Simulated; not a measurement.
GaSb:
```cif
data_GaSb
_chemical_formula_sum 'Ga1 Sb1'
_space_group_name_H-M_alt 'P 1'
_space_group_IT_number 1
_cell_length_a 4.32182
_cell_length_b 4.32182
_cell_length_c 4.32182
_cell_angle_alpha 60.000
_cell_angle_beta 60.000
_cell_angle_gamma 60.000
loop_
_space_group_symop_operation_xyz
  'x, y, z'
loop_
_atom_site_label
_atom_site_type_symbol
_atom_site_fract_x
_atom_site_fract_y
_atom_site_fract_z
_atom_site_occupancy
Ga1 Ga 0.00000 0.00000 0.00000 1
Sb1 Sb 0.25000 0.25000 0.25000 1
```

Relaxed with PBEsol. PBEsol (plane waves, PAW) gives no gap.

Question: What gap does HSE06 give on the same cell (PAW)?

Answer: 0.85 eV. The hybrid was solved on a coarser mesh and at special points; the gap given is the minimum over both. On such a mesh it can open a false gap in a semimetal.

```json
[
 {"k": "Γ", "v1 PBEsol": "0.00", "c1 PBEsol": "0.00", "v1 HSE06": "0.00", "c1 HSE06": "0.85"},
 {"k": "X", "v1 PBEsol": "-2.59", "c1 PBEsol": "0.85", "v1 HSE06": "(withheld)", "c1 HSE06": "(withheld)"},
 {"k": "L", "v1 PBEsol": "-1.16", "c1 PBEsol": "0.36", "v1 HSE06": "(withheld)", "c1 HSE06": "(withheld)"},
 {"k": "W", "v1 PBEsol": "-3.16", "c1 PBEsol": "3.68", "v1 HSE06": "(withheld)", "c1 HSE06": "(withheld)"},
 {"k": "K", "v1 PBEsol": "-2.20", "c1 PBEsol": "1.34", "v1 HSE06": "(withheld)", "c1 HSE06": "(withheld)"}
]
```

Question: Top valence (v1) and lowest conduction level (c1) in eV from each method's valence maximum (which need not be a listed point): supply the withheld HSE06 values.

Answer: 
- L, v1 HSE06: -1.25
- L, c1 HSE06: 1.03
- W, v1 HSE06: -3.39
- W, c1 HSE06: 4.53
- X, v1 HSE06: -2.81
- X, c1 HSE06: 1.44
- K, v1 HSE06: -2.39
- K, c1 HSE06: 1.97

Cost on shared cores: the PBEsol run (SCF on a 12×12×12 mesh, then bands and DOS) roughly 17 core-seconds, the HSE06 run (SCF on 6×6×6, then a few points) very roughly 70 core-seconds; the tasks are unlike.

Space group F-43m (zinc blende). The cell was relaxed with PBEsol under the symmetry of its start. The measured gap is 0.84 eV (E0, Γ; static lattice; as given in arXiv:2302.06325), which this level misses. Scalar-relativistic: spin–orbit coupling is off unless named, which matters more the heavier the elements.

Potentials: the earlier of the program's two PAW sets. The files were generated under PBE; for other functionals the program regenerates the frozen cores, and for LDA and PBEsol the local potential too.
